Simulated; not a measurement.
**AlNH (quartet): one geometry, many settings at distance N2–H3 = 1.121 Å**

Aim: run AlNH (quartet) at one geometry under a spread of methods and options, and see what each costs and gives.

Method: the settings change from run to run; program: unnamed code, Gaussian basis.

20 further runs of the same task are left out: 6 for a known fault of the program, 12 that didn't finish, 2 set aside as unsound or not needed.

**1. The system**

The geometry derives from a PBE0/def2-TZVP stationary point (not a proven minimum). One bond is set to the value named and the two fragments are kept rigid.

3 atoms, charge 0, spin multiplicity 4.

Atoms are counted from 1 here; the program's logs count them from 0.

Bond lengths: Al1–N2 1.909 Å, N2–H3 1.121 Å. Angles: Al1–N2–H3 108.4°.

Coordinates:

```xyz
3

Al    0.0000   -0.0298    0.6908
N     0.0000    0.1229   -1.2120
H     0.0000   -0.9092   -1.6495
```

**2. CASSCF(3,5)/STO-3G**

in.yaml reads:

```yaml
crystal:
  periodic: [false, false, false]
  atoms:
    - {symbol: Al, position_ang: [0.000000, -0.029844, 0.690813]}
    - {symbol: N, position_ang: [0.000000, 0.122917, -1.212036]}
    - {symbol: H, position_ang: [0.000000, -0.909208, -1.649482]}
basis:
  gaussian: {orbitals: STO-3G}
magnetization: {spin_polarized: false, initial_magnetization: 3}
correlation: {active_space: {window: {electrons: 3, orbitals: 5}}}
output: {forces: true}
```

Started as:

```bash
> dft run in.yaml --threads 1 --pin off --events-out ev --progress --plain --max-ram 2393MiB
```

What it wrote:

```text
Functional definition: HF
  name "HF"
  cite "Fock, Z. Phys. 61, 126 (1930) doi:10.1007/BF01340294"
  parent pbe
  exchange = exact_x
  correlation = 0
170 factors; integrals over basis functions are off by at most 2.3e-5 eV
mean field evaluation 1: about -7975.7064 eV, gradient 6.3e0 eV
mean field evaluation 2: about -7975.7381 eV, gradient 6.3e0 eV
mean field evaluation 4: about -7976.2154 eV, gradient 1.8e0 eV
mean field evaluation 8: about -7976.3617 eV, gradient 1.1e-1 eV
mean field evaluation 16: about -7976.2753 eV, gradient 5.6e-3 eV
mean field evaluation 32: about -7976.3188 eV, gradient 5.3e-1 eV
mean field -7976.36194930 eV, -293.1258950643 hartree, gradient 2.2e-6 eV, S^2 3.750000; 6 other end points of the search recorded, 0 dependent functions left out
reference -7976.36194930 eV, -293.1258950643 hartree; 12, 9 occupied and 3, 6 virtual orbitals, 170 factors
state -7976.37634301 eV, -293.1264240234 hartree
the calculation of the forces begins
Total energy: -7976.37634301 eV, -293.1264240234 hartree
Atom 0 at     0.000000    -0.029844     0.690813 Å, force     0.000000    -0.054846    -0.539136 eV/Å
Atom 1 at     0.000000     0.122917    -1.212036 Å, force    -0.000000    -2.104277    -0.556881 eV/Å
Atom 2 at     0.000000    -0.909208    -1.649482 Å, force    -0.000000     2.159124     1.096017 eV/Å
Dipole moment:     0.000000    -0.224070     0.628323 e Å
```

It took 0.15 s on 1 thread of Arm Neoverse V2, shared host.

From the report: 10 determinants; active occupations 1.00, 1.00, 1.00, 0.00, 0.00.

**3. CASSCF(3,4)/STO-3G**

Changes to in.yaml since step 2:

```diff
@@ -9,3 +9,2 @@
 magnetization: {spin_polarized: false, initial_magnetization: 3}
-correlation: {active_space: {window: {electrons: 3, orbitals: 5}}}
-output: {forces: true}
+correlation: {active_space: {window: {electrons: 3, orbitals: 4}}}
```

Same command.

What it wrote:

```text
Functional definition: HF
  name "HF"
  cite "Fock, Z. Phys. 61, 126 (1930) doi:10.1007/BF01340294"
  parent pbe
  exchange = exact_x
  correlation = 0
170 factors; integrals over basis functions are off by at most 2.3e-5 eV
mean field evaluation 1: about -7975.7064 eV, gradient 6.3e0 eV
mean field evaluation 2: about -7975.7381 eV, gradient 6.3e0 eV
mean field evaluation 4: about -7976.2154 eV, gradient 1.8e0 eV
mean field evaluation 8: about -7976.3617 eV, gradient 1.1e-1 eV
mean field evaluation 16: about -7976.2753 eV, gradient 5.6e-3 eV
mean field evaluation 32: about -7976.3188 eV, gradient 5.3e-1 eV
mean field -7976.36194930 eV, -293.1258950643 hartree, gradient 2.2e-6 eV, S^2 3.750000; 6 other end points of the search recorded, 0 dependent functions left out
reference -7976.36194930 eV, -293.1258950643 hartree; 12, 9 occupied and 3, 6 virtual orbitals, 170 factors
state -7976.36194930 eV, -293.1258950643 hartree
Total energy: -7976.36194930 eV, -293.1258950643 hartree
```

Wall time 0.12 s (1 thread of Arm Neoverse V2, shared host).

From the report: 4 determinants; active occupations 1.00, 1.00, 1.00, 0.00. With so small a space the active step adds no correlation: the energy is the mean field's.

**4. CASSCF(9,8)/6-31G**

Changes to in.yaml since step 3:

```diff
@@ -7,4 +7,6 @@
 basis:
-  gaussian: {orbitals: STO-3G}
+  gaussian: {orbitals: 6-31G}
 magnetization: {spin_polarized: false, initial_magnetization: 3}
-correlation: {active_space: {window: {electrons: 3, orbitals: 4}}}
+correlation: {active_space: {window: {electrons: 9, orbitals: 8}}}
+scf: {lower_state_search: off}
+output: {forces: true}
```

The command is unchanged.

What it wrote (excerpt; [...] marks lines left out):

```text
Functional definition: HF
  name "HF"
  cite "Fock, Z. Phys. 61, 126 (1930) doi:10.1007/BF01340294"
  parent pbe
[...]
302 factors; integrals over basis functions are off by at most 2.6e-4 eV
[...]
mean field -8075.51248332 eV, -296.7696099831 hartree, gradient 2.1e-6 eV, S^2 3.750000; 0 other end points of the search recorded, 0 dependent functions left out
reference -8075.51248332 eV, -296.7696099831 hartree; 12, 9 occupied and 12, 15 virtual orbitals, 302 factors
state -8077.12473636 eV, -296.8288591895 hartree
[...]
Total energy: -8077.12473636 eV, -296.8288591895 hartree
Atom 0 at     0.000000    -0.029844     0.690813 Å, force     0.000000    -0.047555     1.733762 eV/Å
Atom 1 at     0.000000     0.122917    -1.212036 Å, force    -0.000000    -1.753218    -2.328049 eV/Å
Atom 2 at     0.000000    -0.909208    -1.649482 Å, force     0.000000     1.800773     0.594287 eV/Å
Dipole moment:    -0.000000    -0.262441     0.218907 e Å
Checks for a lower state left out: stability, starts, cluster_reference, orbital_swaps, neighbouring_geometries, increment
```

It took 1.8 s on 1 thread of Arm Neoverse V2, shared host.

From the report: 1,568 determinants; active occupations 2.00, 1.97, 1.96, 1.00, 1.00, 1.00, 0.04, 0.03.

**5. NEVPT4(SD)(3,7)/6-31G**

Changes to in.yaml since step 4:

```diff
@@ -9,4 +9,2 @@
 magnetization: {spin_polarized: false, initial_magnetization: 3}
-correlation: {active_space: {window: {electrons: 9, orbitals: 8}}}
-scf: {lower_state_search: off}
-output: {forces: true}
+correlation: {method: fic_nevpt4_sd, electrons: outside_noble_gas, active_space: {window: {electrons: 3, orbitals: 7}}}
```

Launched as before.

What it wrote (excerpt; [...] marks lines left out):

```text
Functional definition: HF
  name "HF"
  cite "Fock, Z. Phys. 61, 126 (1930) doi:10.1007/BF01340294"
  parent pbe
[...]
302 factors; integrals over basis functions are off by at most 2.6e-4 eV
[...]
mean field -8075.51248332 eV, -296.7696099831 hartree, gradient 2.1e-6 eV, S^2 3.750000; 14 other end points of the search recorded, 0 dependent functions left out
reference -8075.51248332 eV, -296.7696099831 hartree; 12, 9 occupied and 12, 15 virtual orbitals, 302 factors
state -8075.58273812 eV, -296.7721917995 hartree
state -8075.58273812 eV, -296.7721917995 hartree; corrected -8078.77489893 eV, -296.8895015452 hartree
Total energy: -8078.77489893 eV, -296.8895015452 hartree
```

Wall time 1.5 s (1 thread of Arm Neoverse V2, shared host).

From the report: 20 determinants; active occupations 1.00, 1.00, 1.00, 0.00, 0.00, 0.00, 0.00.

**6. NEVPT4(SD)(7,5)/6-31G**

Changes to in.yaml since step 5:

```diff
@@ -9,2 +9,2 @@
 magnetization: {spin_polarized: false, initial_magnetization: 3}
-correlation: {method: fic_nevpt4_sd, electrons: outside_noble_gas, active_space: {window: {electrons: 3, orbitals: 7}}}
+correlation: {method: fic_nevpt4_sd, electrons: outside_noble_gas, active_space: {window: {electrons: 7, orbitals: 5}}}
```

Same command.

What it wrote (excerpt; [...] marks lines left out):

```text
Functional definition: HF
  name "HF"
  cite "Fock, Z. Phys. 61, 126 (1930) doi:10.1007/BF01340294"
  parent pbe
[...]
302 factors; integrals over basis functions are off by at most 2.6e-4 eV
[...]
mean field -8075.51248332 eV, -296.7696099831 hartree, gradient 2.1e-6 eV, S^2 3.750000; 14 other end points of the search recorded, 0 dependent functions left out
reference -8075.51248332 eV, -296.7696099831 hartree; 12, 9 occupied and 12, 15 virtual orbitals, 302 factors
state -8075.52038588 eV, -296.7699003969 hartree
state -8075.52038588 eV, -296.7699003969 hartree; corrected -8078.70491877 eV, -296.8869298219 hartree
Total energy: -8078.70491877 eV, -296.8869298219 hartree
```

Run time: 0.81 s. Hardware: 1 thread of Arm Neoverse V2, shared host.

From the report: 6 determinants; active occupations 2.00, 2.00, 1.00, 1.00, 1.00.

**7. CCSD on UHF/def2-mTZVP**

in.yaml reads:

```yaml
crystal:
  periodic: [false, false, false]
  atoms:
    - {symbol: Al, position_ang: [0.000000, -0.029844, 0.690813]}
    - {symbol: N, position_ang: [0.000000, 0.122917, -1.212036]}
    - {symbol: H, position_ang: [0.000000, -0.909208, -1.649482]}
basis:
  gaussian: {orbitals: def2-mTZVP}
magnetization: {spin_polarized: true, initial_magnetization: 3}
hamiltonian: {pseudopotentials: {relativity: scalar}}
correlation: {method: ccsd, electrons: valence}
accuracy: high
```

Launched as before.

What it wrote (excerpt; [...] marks lines left out):

```text
Functional definition: HF
  name "HF"
  cite "Fock, Z. Phys. 61, 126 (1930) doi:10.1007/BF01340294"
  parent pbe
[...]
761 factors; integrals over basis functions are off by at most 3.6e-9 eV
[...]
mean field -8088.98586746 eV, -297.2647477177 hartree, gradient 3.1e-8 eV, S^2 3.779599; 17 other end points of the search recorded, 0 dependent functions left out
determinant -8088.98586746 eV, -297.2647477177 hartree, with singles and doubles -8094.04837851 eV, -297.4507915671 hartree
determinant -8088.95313868 eV, -297.2635449572 hartree, with singles and doubles -8093.97790957 eV, -297.4482018814 hartree
determinant -8087.85992984 eV, -297.2233702732 hartree, with singles and doubles -8092.88944819 eV, -297.4082016636 hartree
determinant -8087.43134296 eV, -297.2076199958 hartree, with singles and doubles -8092.34710302 eV, -297.3882708461 hartree
[...]
determinant -8086.06118746 eV, -297.1572677102 hartree, with singles and doubles -8091.31229147 eV, -297.3502422231 hartree
determinant -8085.97697686 eV, -297.1541730274 hartree, with singles and doubles -8091.35263882 eV, -297.3517249607 hartree
determinant -8088.98586746 eV, -297.2647477177 hartree, with singles and doubles -8094.04974423 eV, -297.4508417564 hartree
determinant -8088.95313868 eV, -297.2635449572 hartree, with singles and doubles -8093.97992807 eV, -297.4482760600 hartree
6 core orbitals not correlated: weight in the atoms' cores, before any rotation towards them, 1.000 or more for the frozen orbitals, at most 0.000 for the correlated occupied ones
reference -8088.98586746 eV, -297.2647477177 hartree; 6, 3 occupied and 32, 35 virtual orbitals, 761 factors
second order -4.47847025 eV of doubles, -0.00000000 eV of singles
cycle   1  -5.06387771 eV  change   -9.4e-7 eV  update   5.2e-6
[...]
cycle  16  -5.06387595 eV  change  -4.5e-10 eV  update  6.0e-10
Total energy: -8094.04974341 eV, -297.4508417264 hartree
Relativity: scalar
```

Wall time 6.5 s (1 thread of Arm Neoverse V2, shared host).

From the report: ⟨S²⟩ of the determinant 3.780 (pure quartet: 3.75); correlation -5.0639 eV; T1 0.026; largest double amplitude 0.05.

**8. MRCISD+Q(relaxed)(3,7)/6-31G**

in.yaml reads:

```yaml
crystal:
  periodic: [false, false, false]
  atoms:
    - {symbol: Al, position_ang: [0.000000, -0.029844, 0.690813]}
    - {symbol: N, position_ang: [0.000000, 0.122917, -1.212036]}
    - {symbol: H, position_ang: [0.000000, -0.909208, -1.649482]}
basis:
  gaussian: {orbitals: 6-31G}
magnetization: {spin_polarized: false, initial_magnetization: 3}
correlation: {method: fic_mrcisd_q_relaxed, electrons: all, active_space: {window: {electrons: 3, orbitals: 7}}}
```

Same command.

What it wrote (excerpt; [...] marks lines left out):

```text
Functional definition: HF
  name "HF"
  cite "Fock, Z. Phys. 61, 126 (1930) doi:10.1007/BF01340294"
  parent pbe
[...]
302 factors; integrals over basis functions are off by at most 2.6e-4 eV
[...]
mean field -8075.51248332 eV, -296.7696099831 hartree, gradient 2.1e-6 eV, S^2 3.750000; 14 other end points of the search recorded, 0 dependent functions left out
reference -8075.51248332 eV, -296.7696099831 hartree; 12, 9 occupied and 12, 15 virtual orbitals, 302 factors
state -8075.58273812 eV, -296.7721917995 hartree
contracted CI cycle   1: correlation 0.00000000 eV, 0.0000000000 hartree, residual 1.52e1 eV
contracted CI cycle   2: correlation -2.86175534 eV, -0.1051675690 hartree, residual 3.69e0 eV
contracted CI cycle   3: correlation -3.15201045 eV, -0.1158342475 hartree, residual 1.53e0 eV
contracted CI cycle   4: correlation -3.20667841 eV, -0.1178432579 hartree, residual 7.14e-1 eV
[...]
contracted CI cycle   6: correlation -3.22444037 eV, -0.1184959979 hartree, residual 2.11e-1 eV
contracted CI cycle   7: correlation -3.22552691 eV, -0.1185359276 hartree, residual 1.14e-1 eV
contracted CI cycle   8: correlation -3.22587540 eV, -0.1185487343 hartree, residual 5.53e-2 eV
contracted CI cycle   9: correlation -3.22595090 eV, -0.1185515091 hartree, residual 2.89e-2 eV
contracted CI cycle  10: correlation -3.22597087 eV, -0.1185522427 hartree, residual 1.72e-2 eV
contracted CI cycle  11: correlation -3.22597833 eV, -0.1185525168 hartree, residual 8.99e-3 eV
contracted CI cycle  12: correlation -3.22598112 eV, -0.1185526196 hartree, residual 6.14e-3 eV
contracted CI cycle  13: correlation -3.22598242 eV, -0.1185526674 hartree, residual 3.97e-3 eV
contracted CI cycle  14: correlation -3.22598290 eV, -0.1185526848 hartree, residual 2.11e-3 eV
state -8075.58273812 eV, -296.7721917995 hartree; corrected -8079.05903590 eV, -296.8999433865 hartree
Total energy: -8079.05903590 eV, -296.8999433865 hartree
```

Run time: 2.1 s. Hardware: 1 thread of Arm Neoverse V2, shared host.

From the report: 20 determinants; active occupations 1.00, 1.00, 1.00, 0.00, 0.00, 0.00, 0.00.

**9. MRCISD+Q(5,6)/STO-3G**

in.yaml reads:

```yaml
crystal:
  periodic: [false, false, false]
  atoms:
    - {symbol: Al, position_ang: [0.000000, -0.029844, 0.690813]}
    - {symbol: N, position_ang: [0.000000, 0.122917, -1.212036]}
    - {symbol: H, position_ang: [0.000000, -0.909208, -1.649482]}
basis:
  gaussian: {orbitals: STO-3G}
magnetization: {spin_polarized: false, initial_magnetization: 3}
correlation: {method: fic_mrcisd_q, electrons: valence, active_space: {window: {electrons: 5, orbitals: 6}}}
scf: {lower_state_search: light}
```

Launched as before.

What it wrote (excerpt; [...] marks lines left out):

```text
Functional definition: HF
  name "HF"
  cite "Fock, Z. Phys. 61, 126 (1930) doi:10.1007/BF01340294"
  parent pbe
[...]
170 factors; integrals over basis functions are off by at most 2.3e-5 eV
[...]
mean field -7976.36194930 eV, -293.1258950643 hartree, gradient 2.2e-6 eV, S^2 3.750000; 6 other end points of the search recorded, 0 dependent functions left out
reference -7976.36194930 eV, -293.1258950643 hartree; 12, 9 occupied and 3, 6 virtual orbitals, 170 factors
state -7977.12684313 eV, -293.1540043942 hartree
contracted CI cycle   1: correlation 0.00000000 eV, 0.0000000000 hartree, residual 6.55e0 eV
contracted CI cycle   2: correlation -1.00389102 eV, -0.0368923144 hartree, residual 1.37e0 eV
contracted CI cycle   3: correlation -1.05561573 eV, -0.0387931626 hartree, residual 3.30e-1 eV
contracted CI cycle   4: correlation -1.05867794 eV, -0.0389056968 hartree, residual 1.08e-1 eV
[...]
contracted CI cycle   6: correlation -1.07232386 eV, -0.0394071751 hartree, residual 5.77e-2 eV
contracted CI cycle   7: correlation -1.07242016 eV, -0.0394107139 hartree, residual 1.85e-2 eV
contracted CI cycle   8: correlation -1.07243240 eV, -0.0394111639 hartree, residual 9.77e-3 eV
contracted CI cycle   9: correlation -1.07243784 eV, -0.0394113637 hartree, residual 7.60e-3 eV
contracted CI cycle  10: correlation -1.07244058 eV, -0.0394114643 hartree, residual 4.17e-3 eV
contracted CI cycle  11: correlation -1.07244108 eV, -0.0394114827 hartree, residual 1.53e-3 eV
contracted CI cycle  12: correlation -1.07244114 eV, -0.0394114849 hartree, residual 4.91e-4 eV
state -7977.08140930 eV, -293.1523347318 hartree; corrected -7978.21386125 eV, -293.1939515734 hartree
state -7977.12684313 eV, -293.1540043942 hartree; corrected -7978.21769697 eV, -293.1940925336 hartree
the orbitals are reached from a further start. From the first start the search ends at -7977.08138770 eV, -293.1523339381 hartree
Total energy: -7978.21769697 eV, -293.1940925336 hartree
```

Wall time 0.81 s (1 thread of Arm Neoverse V2, shared host).

From the report: 46 determinants; active occupations 1.96, 1.00, 1.00, 1.00, 0.03, 0.02.

**10. CCSD on UHF/6-31G***

in.yaml reads:

```yaml
crystal:
  periodic: [false, false, false]
  atoms:
    - {symbol: Al, position_ang: [0.000000, -0.029844, 0.690813]}
    - {symbol: N, position_ang: [0.000000, 0.122917, -1.212036]}
    - {symbol: H, position_ang: [0.000000, -0.909208, -1.649482]}
basis:
  gaussian: {orbitals: "6-31G*"}
magnetization: {spin_polarized: true, initial_magnetization: 3}
correlation: {method: ccsd, electrons: outside_noble_gas}
```

Same command.

What it wrote (excerpt; [...] marks lines left out):

```text
Functional definition: HF
  name "HF"
  cite "Fock, Z. Phys. 61, 126 (1930) doi:10.1007/BF01340294"
  parent pbe
[...]
333 factors; integrals over basis functions are off by at most 1.1e-3 eV
[...]
mean field -8076.51761849 eV, -296.8065480194 hartree, gradient 2.9e-6 eV, S^2 3.777005; 19 other end points of the search recorded, 0 dependent functions left out
determinant -8076.51761849 eV, -296.8065480194 hartree, with singles and doubles -8081.43861545 eV, -296.9873913221 hartree
determinant -8076.47774111 eV, -296.8050825526 hartree, with singles and doubles -8081.35935989 eV, -296.9844787338 hartree
determinant -8075.39365434 eV, -296.7652430988 hartree, with singles and doubles -8080.25739791 eV, -296.9439823781 hartree
determinant -8074.92987953 eV, -296.7481996887 hartree, with singles and doubles -8079.66230541 eV, -296.9221131320 hartree
determinant -8073.97768069 eV, -296.7132070266 hartree, with singles and doubles -8079.15607188 eV, -296.9035093929 hartree
determinant -8073.57883557 eV, -296.6985497389 hartree, with singles and doubles -8078.70566675 eV, -296.8869573098 hartree
determinant -8073.48389578 eV, -296.6950607659 hartree, with singles and doubles -8078.75100130 eV, -296.8886233238 hartree
determinant -8076.51761849 eV, -296.8065480194 hartree, with singles and doubles -8081.44081456 eV, -296.9874721376 hartree
determinant -8076.47774111 eV, -296.8050825526 hartree, with singles and doubles -8081.36198080 eV, -296.9845750504 hartree
6 core orbitals not correlated: weight in the atoms' cores, before any rotation towards them, 1.000 or more for the frozen orbitals, at most 0.000 for the correlated occupied ones
reference -8076.51761849 eV, -296.8065480194 hartree; 6, 3 occupied and 24, 27 virtual orbitals, 333 factors
second order -4.29205501 eV of doubles, -0.00000000 eV of singles
cycle   1  -4.92319626 eV  change   -2.0e-7 eV  update   2.5e-6
Total energy: -8081.44081476 eV, -296.9874721450 hartree
```

It took 2.6 s on 1 thread of Arm Neoverse V2, shared host.

From the report: ⟨S²⟩ of the determinant 3.777 (pure quartet: 3.75); correlation -4.9232 eV; T1 0.030; largest double amplitude 0.05.

**11. All runs side by side**

Where basis and cores are those of an earlier FCI/6-31G run (-8078.9788 eV), and the state is the same kind, the miss against it is given.

```
                                  level         correlated  functions  energy (eV)  from FCI (meV)    time
                     CASSCF(3,5)/STO-3G                            15   -7976.3763                  0.15 s
                     CASSCF(3,4)/STO-3G                            15   -7976.3619                  0.12 s
                      CASSCF(9,8)/6-31G                            24   -8077.1247          1854.0   1.8 s
                  NEVPT4(SD)(3,7)/6-31G  outside noble gas         24   -8078.7749           203.9   1.5 s
                  NEVPT4(SD)(7,5)/6-31G  outside noble gas         24   -8078.7049           273.9  0.81 s
CCSD on UHF/def2-mTZVP (relativity set)            valence         44   -8094.0497                   6.5 s
           MRCISD+Q(relaxed)(3,7)/6-31G                all         24   -8079.0590                   2.1 s
                   MRCISD+Q(5,6)/STO-3G            valence         15   -7978.2177                  0.81 s
                     CCSD on UHF/6-31G*  outside noble gas         36   -8081.4408                   2.6 s
```

**12. Results**

| quantity | value |
| --- | --- |
| runs | 9 |
| quickest | CASSCF(3,4)/STO-3G, 0.12 s |
| slowest | CCSD on UHF/def2-mTZVP (relativity set), 6.5 s |

In words: Total energies in different bases, with other cores or another treatment of relativity can't be set against each other. CCSD on UHF/def2-mTZVP (relativity set) took 54 times as long as CASSCF(3,4)/STO-3G; the jobs differ in more than the method. Among the correlated runs with a miss given, it spans +204 to +274 meV. Hartree-Fock, CASSCF and CASCI lack dynamic correlation by design.
